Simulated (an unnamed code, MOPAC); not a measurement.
Species: methylenecyclopropane, C₄H₆, charge 0, multiplicity 1. SMILES: C=C1CC1
Geometry from a B3LYP-D3(BJ)/def2-TZVP (unnamed code) optimisation:
```
C
C 1 1.3155
H 2 1.0836 1 121.33
H 2 1.0836 3 117.34 1 -180.00
C 1 1.4618 2 148.28 3 -180.00
H 5 1.0841 1 118.81 2 73.51
H 5 1.0841 6 114.33 1 148.44
C 1 1.4618 2 148.28 3 0.00
H 8 1.0841 1 118.81 2 -73.51
H 8 1.0841 9 114.33 1 -148.44
```
Charge 0, spin multiplicity 1.

Property: enthalpy of formation at 298 K, in kcal/mol. Terms: non-relativistic; spin-orbit terms left out; LANL2DZ all-electron up to Ne; open shells spin-unrestricted; 6-311+G** with 5d; valence correlation only; dispersion terms only where a functional's name holds one; PM7 with its own dispersion and hydrogen-bond terms; 6-31G* and kin with 6d, 5d where marked. Basis-set limits of correlation are two-point, X^-3; Hartree-Fock from the larger set. [CCSD(T)-MP2]/basis is that difference in the basis named. Ab initio and DFT rows: single points at B3LYP-D3(BJ) geometries (unnamed code), with unscaled harmonic terms from B3LYP/6-31G* at its own minima, enthalpies of formation by atomisation with measured atoms. Semi-empirical rows: MOPAC heats of formation at their own minima for 298 K.

Measured values: G2/97 table in ASE (Curtiss et al.); they hold spin-orbit and core effects, anharmonicity. 

Value to compare with, the measured value: 47.9 kcal/mol.

| level | program | enthalpy of formation at 298 K (kcal/mol) | error |
|---|---|---|---|
| PM7 | MOPAC | 38.3 | -9.6 |
| HF/6-31G* | unnamed code | 302.8 | 254.9 |
| HF/6-311+G** | unnamed code | 306.0 | 258.1 |
| PBE/def2-SVP | unnamed code | 12.4 | -35.5 |
| B3LYP/6-311+G** | unnamed code | 56.8 | 8.9 |
| MP2/LANL2DZ | unnamed code | 193.4 | 145.5 |
| r2SCAN-D4/def2-TZVPD | unnamed code + dftd4 | 42.6 | -5.3 |
| B2PLYP-D3(BJ)/def2-TZVPD | unnamed code + dftd3 | 54.7 | 6.8 |
| RI-MP2/CBS(cc-pVTZ,cc-pVQZ)+[CCSD(T)-MP2]/cc-pVTZ | unnamed code | 49.0 | 1.1 |

Among the 6 habitual levels, HF/6-311+G** lies farthest from the measured value (258.1 kcal/mol); 4 of 6 lie above it, and their mean absolute error is 118.8 kcal/mol, the median 90.5. One case shows no general order.

The levels are drawn from those run, B3LYP/6-31G* more often than the rest, none by its result; runs whose electronic state is in doubt are left out.
